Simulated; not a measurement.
In PBEsol (plane waves, PAW), Si2Mo in the MoSi2 or CaC2 type structure (I4/mmm) relaxes to a = 3.190 Å, c = 7.821 Å. Its formation energy from the elements is -0.60 eV/atom, with no fitted shifts.

Electronic character: metallic (no gap). Gap from PBEsol with spin–orbit coupling: none (metallic).

An equation-of-state fit gives a bulk modulus of 2180 kbar.

Measured, for comparison: a (Å) 3.205 [temperature not stated; as given in Orest Pavlosiuk, Przemysław Wojciech Swatek, Jian-Ping Wang et al., Physical review. B. (2022), arXiv:2202.05362] against 3.190; c (Å) 7.845 [temperature not stated; as given in Orest Pavlosiuk, Przemysław Wojciech Swatek, Jian-Ping Wang et al., Physical review. B. (2022), arXiv:2202.05362] against 7.821; ΔH_f (eV/atom) -0.50 [room temperature; 298 K; as given in Amanda Wang, Ryan Kingsbury, Matthew McDermott et al., Scientific Reports (2021), doi:10.1038/s41598-021-94550-5] against -0.60. The calculation is for a static lattice.

The cell was relaxed with PBEsol under the symmetry of its start. The run is not spin-polarised. The references are the lowest solids computed at this level, not always the standard phases. Spin–orbit coupling is left out wherever it is not named.

Potentials: the later of the program's two PAW sets.
